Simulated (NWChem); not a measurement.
# B3LYP/6-31G(d) (Cartesian functions) run of OCS (carbonyl sulfide)

Wanted: energy and forces of OCS (carbonyl sulfide). 

Program for the calculation: NWChem 7.3.0.

3 further runs of the same task are left out: 3 set aside as unsound or not needed.

## (1) The molecule

The species is OCS (3 atoms), meant as a singlet with charge 0. SMILES: `O=C=S`. The shape is that of a PBE0-D4/def2-TZVP optimisation.

Bond lengths: O1–C2 1.152 Å, C2–S3 1.558 Å. Angles: O1–C2–S3 180.0°.

## (2) Energy and gradient at B3LYP/6-31G(d) (Cartesian functions)

The input, mymol.nw:

```
START mymol
memory 2200 mb

GEOMETRY units angstroms noautosym nocenter noautoz
  O      0.921990     0.684410     0.582150
  C      0.096740     0.071800     0.061080
  S     -1.018720    -0.756210    -0.643230
END

BASIS "ao basis"
  * library 6-31G*
END

DFT
  xc b3lyp
  grid xfine
  convergence energy 1e-08
  iterations 100
  mulliken
END

TASK dft gradient
```

Command:

```bash
$ nwchem mymol.nw > mymol.out
```

Q: Predict the results. Wanted: total energy; dipole moment; HOMO energy; LUMO energy; HOMO–LUMO gap; largest force on an atom.

**Answer.** As computed:

Level: B3LYP/6-31G* (Cartesian functions).

| quantity | value |
| --- | --- |
| total energy | -511.53492 Eh |
| dipole moment | 0.41 D |
| HOMO energy | -8.29 eV |
| LUMO energy | -0.77 eV |
| HOMO–LUMO gap | 7.52 eV |
| largest force on an atom | 1.492 eV/Å |

In words: Mulliken charges run from -0.29 on O1 to +0.32 on C2. The largest force is 1.49 eV/Å: the shape isn't a stationary point for this species at this level. Experiment gives 0.71 D for the dipole moment (NIST CCCBDB), so the computed value is 0.30 D (43 %) too low.

**Sources of the measured values.**

From NIST CCCBDB, for the gas: dipole moment 0.71 D.

Run time: the NWChem run behind this (3 atoms in its input) needed 8.4 s (wall time) on one thread of AMD EPYC 7R43 (Zen 3). The host was shared with other jobs, which can slow a run.
